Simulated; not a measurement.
# AlSiH (triplet): correlated methods under varied settings

What do other methods and options give for AlSiH (triplet) at this geometry, and how long do they take?

Computed with an electronic-structure code, Gaussian basis. Level: the settings change from run to run.

21 further runs of the same task are left out: 7 that didn't finish, 14 set aside as unsound or not needed. Runs told in other sessions of the task aren't counted.

### 1 The geometry

The geometry is a PBE0/def2-TZVP stationary point (not a proven minimum).

3 atoms, charge 0, spin multiplicity 3.

Atoms are counted from 1 here; the program's logs count them from 0.

Bond lengths: Si1–Al2 2.333 Å, Al2–H3 1.599 Å. Angles: Si1–Al2–H3 180.0°.

Coordinates:

```
Si    0.0000    0.0000    2.0886
Al    0.0000    0.0000   -0.2449
H     0.0000    0.0000   -1.8437
```

### 2 BCCD(T) on UHF/6-31G

Input file in.yaml:

```yaml
crystal:
  periodic: [false, false, false]
  atoms:
    - {symbol: Si, position_ang: [0.000000, 0.000000, 2.088600]}
    - {symbol: Al, position_ang: [0.000000, 0.000000, -0.244867]}
    - {symbol: H, position_ang: [0.000000, 0.000000, -1.843733]}
basis:
  gaussian: {orbitals: 6-31G}
magnetization: {spin_polarized: true, initial_magnetization: 2}
hamiltonian: {pseudopotentials: {relativity: none}}
correlation: {method: bccd_t, electrons: valence}
```

Launch:

```bash
dft run in.yaml --threads 1 --pin off --events-out ev --progress --plain --max-ram 2393MiB
```

What it wrote (excerpt; [...] marks lines left out):

```text
Functional definition: HF
  name "HF"
  cite "Fock, Z. Phys. 61, 126 (1930) doi:10.1007/BF01340294"
  parent pbe
[...]
310 factors; integrals over basis functions are off by at most 1.4e-4 eV
[...]
mean field -14457.04040715 eV, -531.2864356287 hartree, gradient 2.7e-6 eV, S^2 2.007428; 8 other end points of the search recorded, 0 dependent functions left out
determinant -14457.04040715 eV, -531.2864356287 hartree, with singles and doubles -14459.29236998 eV, -531.3691937362 hartree
determinant -14455.82820285 eV, -531.2418879424 hartree, with singles and doubles -14457.97854569 eV, -531.3209115843 hartree
determinant -14454.74399558 eV, -531.2020440600 hartree, with singles and doubles -14456.69121052 eV, -531.2736028894 hartree
determinant -14453.93203652 eV, -531.1722051150 hartree, with singles and doubles -14455.85629955 eV, -531.2429204773 hartree
determinant -14453.78876997 eV, -531.1669401664 hartree, with singles and doubles -14456.38341262 eV, -531.2622915252 hartree
determinant -14453.72421752 eV, -531.1645679076 hartree, with singles and doubles -14455.89739973 eV, -531.2444308809 hartree
determinant -14453.70853531 eV, -531.1639915972 hartree, with singles and doubles -14455.94697147 eV, -531.2462526087 hartree
10 core orbitals not correlated: weight in the atoms' cores, before any rotation towards them, 1.000 or more for the frozen orbitals, at most 0.000 for the correlated occupied ones
reference -14457.04040715 eV, -531.2864356287 hartree; 5, 3 occupied and 13, 15 virtual orbitals, 310 factors
second order -1.65354993 eV of doubles, -0.00000000 eV of singles
cycle   1  -2.24540722 eV  change    6.6e-3 eV  update   2.0e-2
[...]
cycle   9  -2.23879133 eV  change   -2.8e-6 eV  update   7.1e-6
perturbative correction -0.08107951 eV, -0.0029796170 hartree
Total energy: -14459.36027799 eV, -531.3716893095 hartree
```

Wall time 1.1 s (1 thread of Arm Neoverse V1, shared host).

From the report: ⟨S²⟩ of the determinant 2.007 (pure triplet: 2.00); correlation -2.3199 eV; largest double amplitude 0.08.

### 3 MRCISD+Q(relaxed)(2,3)/6-31G

Input file in.yaml:

```yaml
crystal:
  periodic: [false, false, false]
  atoms:
    - {symbol: Si, position_ang: [0.000000, 0.000000, 2.088600]}
    - {symbol: Al, position_ang: [0.000000, 0.000000, -0.244867]}
    - {symbol: H, position_ang: [0.000000, 0.000000, -1.843733]}
basis:
  gaussian: {orbitals: 6-31G, fitting: {mean_field: def2-universal-jkfit}}
magnetization: {spin_polarized: false, initial_magnetization: 2}
correlation: {method: fic_mrcisd_q_relaxed, electrons: valence, active_space: {window: {electrons: 2, orbitals: 3}}}
```

Same command.

What it wrote (excerpt; [...] marks lines left out):

```text
Functional definition: HF
  name "HF"
  cite "Fock, Z. Phys. 61, 126 (1930) doi:10.1007/BF01340294"
  parent pbe
[...]
274 factors; integrals over basis functions are off by at most 9.1e-2 eV
[...]
mean field -14456.99605663 eV, -531.2848057774 hartree, gradient 1.1e-6 eV, S^2 2.000000; 2 other end points of the search recorded, 0 dependent functions left out
reference -14456.99605663 eV, -531.2848057774 hartree; 15, 13 occupied and 13, 15 virtual orbitals, 274 factors
state -14456.99605663 eV, -531.2848057774 hartree
contracted CI cycle   1: correlation 0.00000000 eV, 0.0000000000 hartree, residual 8.09e0 eV
contracted CI cycle   2: correlation -2.04243091 eV, -0.0750579515 hartree, residual 1.61e0 eV
contracted CI cycle   3: correlation -2.16151435 eV, -0.0794341871 hartree, residual 6.26e-1 eV
contracted CI cycle   4: correlation -2.17881960 eV, -0.0800701433 hartree, residual 2.00e-1 eV
contracted CI cycle   5: correlation -2.18070924 eV, -0.0801395863 hartree, residual 6.54e-2 eV
contracted CI cycle   6: correlation -2.18090360 eV, -0.0801467290 hartree, residual 2.49e-2 eV
contracted CI cycle   7: correlation -2.18092779 eV, -0.0801476180 hartree, residual 9.63e-3 eV
contracted CI cycle   8: correlation -2.18093117 eV, -0.0801477422 hartree, residual 3.46e-3 eV
contracted CI cycle   9: correlation -2.18093154 eV, -0.0801477560 hartree, residual 1.21e-3 eV
contracted CI cycle  10: correlation -2.18093159 eV, -0.0801477578 hartree, residual 4.05e-4 eV
state -14456.99605663 eV, -531.2848057774 hartree; corrected -14459.38360589 eV, -531.3725465944 hartree
WARN: 1 active orbitals are nearly empty or full. The corrections depend on them more than the energy does, and are more stable in an active space without them
Total energy: -14459.38360589 eV, -531.3725465944 hartree
```

Run time: 0.42 s. Hardware: 1 thread of Arm Neoverse V1, shared host.

From the report: 4 determinants; active occupations 1.00, 1.00, 0.00. The report marks this result as in doubt.

### 4 BCCD(T) on ROHF/6-31G

Input file in.yaml:

```yaml
crystal:
  periodic: [false, false, false]
  atoms:
    - {symbol: Si, position_ang: [0.000000, 0.000000, 2.088600]}
    - {symbol: Al, position_ang: [0.000000, 0.000000, -0.244867]}
    - {symbol: H, position_ang: [0.000000, 0.000000, -1.843733]}
basis:
  gaussian: {orbitals: 6-31G}
magnetization: {spin_polarized: false, initial_magnetization: 2}
correlation: {method: bccd_t, electrons: valence}
```

The command is unchanged.

What it wrote (excerpt; [...] marks lines left out):

```text
Functional definition: HF
  name "HF"
  cite "Fock, Z. Phys. 61, 126 (1930) doi:10.1007/BF01340294"
  parent pbe
[...]
310 factors; integrals over basis functions are off by at most 1.4e-4 eV
[...]
mean field -14456.99600605 eV, -531.2848039183 hartree, gradient 2.3e-6 eV, S^2 2.000000; 6 other end points of the search recorded, 0 dependent functions left out
[...]
determinant -14456.99600605 eV, -531.2848039183 hartree, with singles and doubles -14459.29159246 eV, -531.3691651630 hartree
determinant -14455.29791534 eV, -531.2224002361 hartree, with singles and doubles -14457.99356552 eV, -531.3214635527 hartree
determinant -14454.66736847 eV, -531.1992280659 hartree, with singles and doubles -14456.69217528 eV, -531.2736383435 hartree
determinant -14453.74066788 eV, -531.1651724473 hartree, with singles and doubles -14456.38150988 eV, -531.2622216007 hartree
determinant -14453.61562535 eV, -531.1605772190 hartree, with singles and doubles -14455.94254306 eV, -531.2460898678 hartree
10 core orbitals not correlated: weight in the atoms' cores, before any rotation towards them, 1.000 or more for the frozen orbitals, at most 0.000 for the correlated occupied ones
reference -14456.99600605 eV, -531.2848039183 hartree; 5, 3 occupied and 13, 15 virtual orbitals, 310 factors
second order -1.66741335 eV of doubles, -0.02727988 eV of singles
cycle   1  -2.28982319 eV  change    5.8e-3 eV  update   2.0e-2
[...]
cycle   9  -2.28313379 eV  change   -3.2e-6 eV  update   1.0e-5
perturbative correction -0.08108194 eV, -0.0029797064 hartree
Total energy: -14459.36022178 eV, -531.3716872439 hartree
```

It took 0.87 s on 1 thread of Arm Neoverse V1, shared host.

From the report: correlation -2.3642 eV; largest double amplitude 0.08.

### 5 HF (ROHF)/6-31G

in.yaml: that of step 4 with these lines changed.

```diff
@@ -9,2 +9,3 @@
 magnetization: {spin_polarized: false, initial_magnetization: 2}
-correlation: {method: bccd_t, electrons: valence}
+hamiltonian: {xc: hf, pseudopotentials: {relativity: scalar}}
+output: {forces: true, orbitals: {seedname: orbitals}}
```

Same command.

What it wrote (excerpt; [...] marks lines left out):

```text
Functional definition: HF
  name "HF"
  cite "Fock, Z. Phys. 61, 126 (1930) doi:10.1007/BF01340294"
  parent pbe
[...]
313 factors; integrals over basis functions are off by at most 1.4e-4 eV
[...]
mean field -14482.62480557 eV, -532.2266449292 hartree, gradient 2.0e-5 eV, S^2 2.000000; 0 other end points of the search recorded, 0 dependent functions left out
[...]
reference -14482.62480557 eV, -532.2266449292 hartree; 15, 13 occupied and 13, 15 virtual orbitals, 313 factors
Total energy: -14482.62480557 eV, -532.2266449292 hartree
Relativity: scalar
Atom 0 at     0.000000     0.000000     2.088600 Å, force    -0.000000     0.000000     0.980884 eV/Å
Atom 1 at     0.000000     0.000000    -0.244867 Å, force    -0.000000    -0.000000    -0.908745 eV/Å
Atom 2 at     0.000000     0.000000    -1.843733 Å, force     0.000000     0.000000    -0.072140 eV/Å
Dipole moment:    -0.000000     0.000000    -0.649973 e Å
```

Run time: 0.36 s. Hardware: 1 thread of Arm Neoverse V1, shared host.

### 6 MRCISD+Q(relaxed)(8,7)/6-31G

Input file in.yaml:

```yaml
crystal:
  periodic: [false, false, false]
  atoms:
    - {symbol: Si, position_ang: [0.000000, 0.000000, 2.088600]}
    - {symbol: Al, position_ang: [0.000000, 0.000000, -0.244867]}
    - {symbol: H, position_ang: [0.000000, 0.000000, -1.843733]}
basis:
  gaussian: {orbitals: 6-31G, point_charges: [{charge: -1.00, position_ang: [3.944, -0.708, -0.360]}]}
magnetization: {spin_polarized: false, initial_magnetization: 2}
correlation: {method: fic_mrcisd_q_relaxed, electrons: outside_noble_gas, active_space: {window: {electrons: 8, orbitals: 7}, states: [{multiplicity: 3, weights: [1, 0.5]}]}}
accuracy: high
scf: {lower_state_search: off}
```

Same command.

What it wrote:

```text
Functional definition: HF
  name "HF"
  cite "Fock, Z. Phys. 61, 126 (1930) doi:10.1007/BF01340294"
  parent pbe
  exchange = exact_x
  correlation = 0
these checks for a lower state are left out or cut short: stability, starts, cluster_reference, orbital_swaps, neighbouring_geometries, increment
569 factors; integrals over basis functions are off by at most 3.3e-9 eV
mean field evaluation 1: about -14457.0467 eV, gradient 7.4e0 eV
mean field evaluation 2: about -14457.0496 eV, gradient 7.4e0 eV
mean field evaluation 4: about -14457.4351 eV, gradient 1.3e0 eV
mean field evaluation 8: about -14457.4458 eV, gradient 7.0e-4 eV
mean field -14457.44576493 eV, -531.3013322524 hartree, gradient 4.5e-8 eV, S^2 2.000000; 0 other end points of the search recorded, 0 dependent functions left out
reference -14457.44576493 eV, -531.3013322524 hartree; 15, 13 occupied and 13, 15 virtual orbitals, 569 factors
state -14458.18601071 eV, -531.3285357830 hartree
state -14456.98414819 eV, -531.2843681503 hartree
contracted CI cycle   1: correlation -0.00000000 eV, -0.0000000000 hartree, residual 6.84e0 eV
contracted CI cycle   2: correlation -1.36553037 eV, -0.0501823154 hartree, residual 1.76e0 eV
contracted CI cycle   3: correlation -1.46792829 eV, -0.0539453695 hartree, residual 6.89e-1 eV
contracted CI cycle   4: correlation -1.48460972 eV, -0.0545584008 hartree, residual 3.14e-1 eV
contracted CI cycle   5: correlation -1.48831955 eV, -0.0546947348 hartree, residual 1.40e-1 eV
contracted CI cycle   6: correlation -1.48903110 eV, -0.0547208837 hartree, residual 6.63e-2 eV
contracted CI cycle   7: correlation -1.48917977 eV, -0.0547263471 hartree, residual 2.92e-2 eV
contracted CI cycle   8: correlation -1.48921046 eV, -0.0547274750 hartree, residual 1.28e-2 eV
contracted CI cycle   9: correlation -1.48921622 eV, -0.0547276866 hartree, residual 5.52e-3 eV
contracted CI cycle  10: correlation -1.48921719 eV, -0.0547277224 hartree, residual 2.52e-3 eV
contracted CI cycle  11: correlation -1.48921742 eV, -0.0547277307 hartree, residual 1.15e-3 eV
contracted CI cycle  12: correlation -1.48921747 eV, -0.0547277324 hartree, residual 5.38e-4 eV
contracted CI cycle  13: correlation -1.48921748 eV, -0.0547277328 hartree, residual 2.73e-4 eV
contracted CI cycle  14: correlation -1.48921748 eV, -0.0547277329 hartree, residual 1.35e-4 eV
contracted CI cycle  15: correlation -1.48921748 eV, -0.0547277329 hartree, residual 6.56e-5 eV
contracted CI cycle  16: correlation -1.48921748 eV, -0.0547277329 hartree, residual 2.95e-5 eV
contracted CI cycle  17: correlation -1.48921748 eV, -0.0547277329 hartree, residual 1.33e-5 eV
contracted CI cycle  18: correlation -1.48921748 eV, -0.0547277329 hartree, residual 5.51e-6 eV
contracted CI cycle  19: correlation -1.48921748 eV, -0.0547277329 hartree, residual 2.00e-6 eV
state -14458.18601071 eV, -531.3285357830 hartree; corrected -14459.78355540 eV, -531.3872444677 hartree
contracted CI cycle   1: correlation 0.00000000 eV, 0.0000000000 hartree, residual 6.65e0 eV
contracted CI cycle   2: correlation -1.30588835 eV, -0.0479905117 hartree, residual 1.66e0 eV
contracted CI cycle   3: correlation -1.39546343 eV, -0.0512823350 hartree, residual 5.65e-1 eV
contracted CI cycle   4: correlation -1.40530998 eV, -0.0516441894 hartree, residual 2.84e-1 eV
contracted CI cycle   5: correlation -1.40800641 eV, -0.0517432813 hartree, residual 1.32e-1 eV
contracted CI cycle   6: correlation -1.40868191 eV, -0.0517681054 hartree, residual 6.36e-2 eV
contracted CI cycle   7: correlation -1.40884958 eV, -0.0517742671 hartree, residual 3.05e-2 eV
contracted CI cycle   8: correlation -1.40888733 eV, -0.0517756544 hartree, residual 1.36e-2 eV
contracted CI cycle   9: correlation -1.40889454 eV, -0.0517759193 hartree, residual 6.72e-3 eV
contracted CI cycle  10: correlation -1.40889608 eV, -0.0517759758 hartree, residual 3.83e-3 eV
contracted CI cycle  11: correlation -1.40889659 eV, -0.0517759946 hartree, residual 1.89e-3 eV
contracted CI cycle  12: correlation -1.40889671 eV, -0.0517759992 hartree, residual 8.43e-4 eV
contracted CI cycle  13: correlation -1.40889674 eV, -0.0517760002 hartree, residual 3.88e-4 eV
contracted CI cycle  14: correlation -1.40889674 eV, -0.0517760004 hartree, residual 1.87e-4 eV
contracted CI cycle  15: correlation -1.40889675 eV, -0.0517760004 hartree, residual 8.78e-5 eV
contracted CI cycle  16: correlation -1.40889675 eV, -0.0517760004 hartree, residual 4.55e-5 eV
contracted CI cycle  17: correlation -1.40889675 eV, -0.0517760004 hartree, residual 2.51e-5 eV
contracted CI cycle  18: correlation -1.40889675 eV, -0.0517760004 hartree, residual 1.36e-5 eV
contracted CI cycle  19: correlation -1.40889675 eV, -0.0517760004 hartree, residual 6.63e-6 eV
state -14456.98414819 eV, -531.2843681503 hartree; corrected -14458.47882041 eV, -531.3392963411 hartree
Total energy: -14459.34864374 eV, -531.3712617589 hartree
Checks for a lower state left out: stability, starts, cluster_reference, orbital_swaps, neighbouring_geometries, increment
```

It took 3.2 s on 1 thread of Arm Neoverse V1, shared host.

From the report: 1,225 determinants; active occupations (of the averaged states) 1.99, 1.98, 1.63, 1.28, 1.00, 0.07, 0.05.

### 7 CCSD(T)/6-31++G**

Input file in.yaml:

```yaml
crystal:
  periodic: [false, false, false]
  atoms:
    - {symbol: Si, position_ang: [0.000000, 0.000000, 2.088600]}
    - {symbol: Al, position_ang: [0.000000, 0.000000, -0.244867]}
    - {symbol: H, position_ang: [0.000000, 0.000000, -1.843733]}
basis:
  gaussian: {orbitals: "6-31++G**"}
magnetization: {spin_polarized: false, initial_magnetization: 2}
hamiltonian: {xc: {name: PBE0}}
correlation: {method: ccsd_t, electrons: outside_noble_gas}
output: {forces: true}
```

The command is unchanged.

What it wrote (excerpt; [...] marks lines left out):

```text
Functional definition: PBE0
  name "PBE0"
  cite "Adamo & Barone, J. Chem. Phys. 110, 6158 (1999) doi:10.1063/1.478522"
  cite "Perdew, Burke & Ernzerhof, Phys. Rev. Lett. 77, 3865 (1996) doi:10.1103/PhysRevLett.77.3865"
  parent pbe
[...]
427 factors; integrals over basis functions are off by at most 1.4e-3 eV
[...]
mean field -14480.58905420 eV, -532.1518324462 hartree, gradient 2.5e-6 eV, S^2 2.000000; 0 other end points of the search recorded, 0 dependent functions left out
10 core orbitals not correlated: weight in the atoms' cores, before any rotation towards them, 1.000 or more for the frozen orbitals, at most 0.000 for the correlated occupied ones
reference -14457.51858104 eV, -531.3040081951 hartree; 5, 3 occupied and 37, 39 virtual orbitals, 427 factors
second order -3.23079886 eV of doubles, -0.16772435 eV of singles
cycle   1  -3.80801902 eV  change   -4.1e-1 eV  update   6.9e-2
[...]
cycle  13  -4.00251364 eV  change   -2.6e-7 eV  update   7.9e-7
perturbative correction -0.17831323 eV, -0.0065528904 hartree
[...]
Total energy: -14461.69940791 eV, -531.4576507487 hartree
Atom 0 at     0.000000     0.000000     2.088600 Å, force    -0.000000     0.000000     0.271588 eV/Å
Atom 1 at     0.000000     0.000000    -0.244867 Å, force     0.000000     0.000000    -0.299335 eV/Å
Atom 2 at     0.000000     0.000000    -1.843733 Å, force    -0.000000    -0.000000     0.027747 eV/Å
Dipole moment:    -0.000000     0.000000    -0.362484 e Å
```

Wall time 5.5 s (1 thread of Arm Neoverse V1, shared host).

From the report: correlation -4.1808 eV; T1 0.018; largest double amplitude 0.06. The orbitals are Kohn-Sham ones, so correlation energy and T1 don't compare with those on Hartree-Fock orbitals.

### 8 The runs in one table

Where basis and cores are those of an earlier FCI/6-31G run (-14459.4012 eV), and the records show the same count of frozen orbitals and kind of state, the miss against it is given; a blank cell means that this couldn't be shown. † marks a result that the program doubts.

```
                                                                       level         correlated  functions  energy (eV)  from FCI (meV)    time
                                                        BCCD(T) on UHF/6-31G            valence         28  -14459.3603                   1.1 s
                                              MRCISD+Q(relaxed)(2,3)/6-31G †            valence         28  -14459.3836                  0.42 s
                                                       BCCD(T) on ROHF/6-31G            valence         28  -14459.3602            41.0  0.87 s
                                            HF (ROHF)/6-31G (relativity set)                            28  -14482.6248                  0.36 s
MRCISD+Q(relaxed)(8,7)/6-31G (mean of several states, beside a point charge)  outside noble gas         28  -14459.3486                   3.2 s
                                        CCSD(T)/6-31++G** (on PBE0 orbitals)  outside noble gas         52  -14461.6994                   5.5 s
```

### 9 Outcome

| quantity | value |
| --- | --- |
| runs | 6 |
| quickest | HF (ROHF)/6-31G (relativity set), 0.36 s |
| slowest | CCSD(T)/6-31++G** (on PBE0 orbitals), 5.5 s |

**Reading.** Total energies in different bases, with other cores or another treatment of relativity can't be set against each other. CCSD(T)/6-31++G** (on PBE0 orbitals) took 15 times as long as HF (ROHF)/6-31G (relativity set); the jobs differ in more than the method.
